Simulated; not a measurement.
# AlH+ (doublet): trial inputs and their diagnosis

2 inputs are run for AlH+ (doublet) as typed; the log has to tell whether the result can be used and what must change.

Method: the settings change from run to run; program: unnamed code, Gaussian basis.

15 further runs of the same task are left out: 4 for a known fault of the program, 4 that didn't finish, 7 set aside as unsound or not needed.

## 1. What is computed

The geometry is a PBE0/def2-TZVP stationary point (not a proven minimum) of the parent state, kept for this charge and spin.

2 atoms, charge 1, spin multiplicity 2.

Atoms are counted from 1 here; the program's logs count them from 0.

Bond lengths: Al1–H2 1.605 Å.

## 2. Attempt 1

in.yaml

```yaml
crystal:
  periodic: [false, false, false]
  atoms:
    - {symbol: Al, position_ang: [0.000000, 0.000000, 0.000000]}
    - {symbol: H, position_ang: [0.000000, 0.000000, 1.604550]}
basis:
  gaussian: {orbitals: aug-cc-pVDZ}
total_charge: 1
magnetization: {spin_polarized: false, initial_magnetization: 1}
correlation: {method: sc_nevpt2, electrons: all}
output: {forces: true}
```

Run with:

```sh
dft run in.yaml --threads 1 --pin off --events-out ev --progress --plain --max-ram 2393MiB
```

The program printed:

```text
Error: this correlation method needs an active space: name one as the reference
```

Run time: 0.03 s. Hardware: 1 thread of Intel Xeon at 2.50GHz, shared host.

Diagnosis: The run was refused. This method needs an active space and has none. Fix: add an active_space block.

## 3. Attempt 2

in.yaml

```yaml
crystal:
  periodic: [false, false, false]
  atoms:
    - {symbol: Al, position_ang: [0.000000, 0.000000, 0.000000]}
    - {symbol: H, position_ang: [0.000000, 0.000000, 1.604550]}
basis:
  gaussian: {orbitals: "6-31G*"}
total_charge: 1
magnetization: {spin_polarized: false, initial_magnetization: 1}
correlation: {method: mp2, frozen_orbitals: {Al: 0}}
output: {forces: true}
```

Launched as before.

The program printed:

```text
Functional definition: HF
  name "HF"
  cite "Fock, Z. Phys. 61, 126 (1930) doi:10.1007/BF01340294"
  parent pbe
  exchange = exact_x
  correlation = 0
Error: "frozen_orbitals" has no count for H
```

Wall time 0.11 s (1 thread of Intel Xeon at 2.50GHz, shared host).

What is wrong: The run was refused. The frozen-orbital counts are incomplete or too large. To mend it, leave frozen_orbitals out, or give each element a count that its core has.

## 4. How the runs ended

```tsv
attempt	level	ended	cause	time
1	'sc_nevpt2'/aug-cc-pVDZ	refused	this method needs an active space and has none	0.03 s
2	MP2 on ROHF/6-31G*	refused	the frozen-orbital counts are incomplete or too large	0.11 s
```

2 refused.
